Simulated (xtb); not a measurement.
# OCS (carbonyl sulfide): GFN2-xTB

Aim: a geometry optimisation of OCS (carbonyl sulfide). 

Program for the calculation: xtb 6.7.1 later snapshot.

6 further runs of the same task are left out: 6 set aside as unsound or not needed.

**1. The system as given**

OCS: 3 atoms, total charge 0, spin state singlet. As SMILES, `O=C=S`. The coordinates come from a GFN2-xTB relaxation. The run starts from this shape.

Bond lengths: O1–C2 1.154 Å, C2–S3 1.538 Å. Angles: O1–C2–S3 179.7°.

**2. A geometry optimisation at GFN2-xTB**

File geom.xyz:

```xyz
3

O      0.91769     0.68268     0.57956
C      0.09274     0.06630     0.05835
S     -1.01043    -0.74898    -0.63791
```

On the command line:

```
$ xtb -o vtight --gfn 2 -- geom.xyz > xtb.out 2> xtb.err
```

What values should one expect? Wanted: total energy at the end; dipole moment; HOMO energy; LUMO energy; HOMO–LUMO gap; dispersion energy; mean polarisability.

**Answer.** As computed:

At GFN2-xTB:

| quantity | value |
| --- | --- |
| total energy at the end | -9.45329 Eh |
| dipole moment | 0.26 D |
| HOMO energy | -12.19 eV |
| LUMO energy | -7.56 eV |
| HOMO–LUMO gap | 4.63 eV |
| dispersion energy | -3.10 kJ/mol |
| mean polarisability (D4 model) | 33.9 bohr³ |

At the final geometry: Bond lengths: O1–C2 1.154 Å, C2–S3 1.539 Å. Angles: O1–C2–S3 180.0°. The optimisation took 5 steps and changed the energy by -0.000 eV. Experiment gives 0.71 D for the dipole moment (NIST CCCBDB), so the computed value is 0.45 D (63 %) too low. The measured mean polarisability is 34.4 bohr³ (NIST CCCBDB); the computed value is 0.4 bohr³ (1.2 %) too low.

**Sources of the measured values.**

NIST CCCBDB quotes, for the gas: dipole moment 0.71 D; mean polarisability 34.35 bohr³.

Run time: the xtb run behind this (3 atoms in its input) took 0.02 s of wall time on one thread of Arm Neoverse V2. The host was shared, so the time is rough.
